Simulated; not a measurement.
bcc Fe: PBE at its full settings (plane-wave cutoff 520 eV, 26×26×26 k mesh, Fermi–Dirac smearing 0.05 eV, spin-polarised with parallel moments, scalar-relativistic PAW data made under PBE) and at cheaper ones, in a cell of 1 atom with Γ-centred meshes.

| level and setting | equilibrium lattice constant a (Å) | bulk modulus (GPa) |
|---|---|---|
| PBE | 2.831 | 197 |
| PBE (Γ point alone) | 2.949 | 297 |
| PBE (2×2×2 k mesh) | 2.993 | 155 |
| PBE (4×4×4 k mesh) | 2.814 | 212 |
| PBE (6×6×6 k mesh) | 2.832 | [?] |
| PBE (Fermi-Dirac smearing of 0.3 eV) | 2.835 | 173 |

Estimate the withheld entries.


- PBE (6×6×6 k mesh), bulk modulus (GPa): 220

Largest shifts from the full settings: lattice constant a +5.72 % (PBE (2×2×2 k mesh)), against a difference of -0.77 % of the full result from the reference 2.853 Å (measured, static lattice: zero-point anharmonic expansion removed; as tabulated in Mejia-Rodriguez and Trickey (2018), arXiv:1807.09216); bulk modulus +51 % (PBE (Γ point alone)), against a difference of +13.2 % of the full result from the reference 174 GPa (measured, corrected for temperature and zero-point phonon effects, our sources range from 170 to 175; as tabulated in Levämäki et al. (2014), arXiv:1402.3671).

The full settings aren't shown to be converged themselves.

The program's density-functional and Hartree–Fock values are scalar-relativistic unless marked +SOC, with PAW data made under PBE.

Run with cheap settings on purpose, which may leave them unconverged: PBE (2×2×2 k mesh), PBE (4×4×4 k mesh), PBE (6×6×6 k mesh), PBE (Fermi-Dirac smearing of 0.3 eV), PBE (Γ point alone).
